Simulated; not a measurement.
We consider chalcopyrite ZnGeP2, described by revPBE (plane waves, PAW).

Numerical settings: plane-wave cutoff 520 eV, 10×10×10 k mesh, Fermi–Dirac smearing 0.01 eV, scalar-relativistic PAW data made under PBE.

Properties against volume (c/a stays at 1.970):

Shape and atoms are relaxed at each volume.

```csv
V (Å³/atom),P (GPa),direct gap at Γ (eV)
20.087,3.13,1.396
20.506,1.48,1.254
20.924,0.01,1.118
21.343,-1.31,0.987
21.761,-2.49,0.860
```

A straight line through the gaps at Γ against ln V gives a volume deformation potential dE_g(Γ)/d ln V of -6.7 eV: the gap at Γ widens under compression.

Measured, for comparison: band gap 2.05 eV (temperature not stated, no zero-point or thermal correction, pseudodirect, our sources range from 1.80 to 2.20; as tabulated in Rashkeev et al. (1999), arXiv:cond-mat/9809378).

Note: the bulk modulus comes from volumes at which shape and atoms were relaxed.

Spin–orbit coupling is not included.
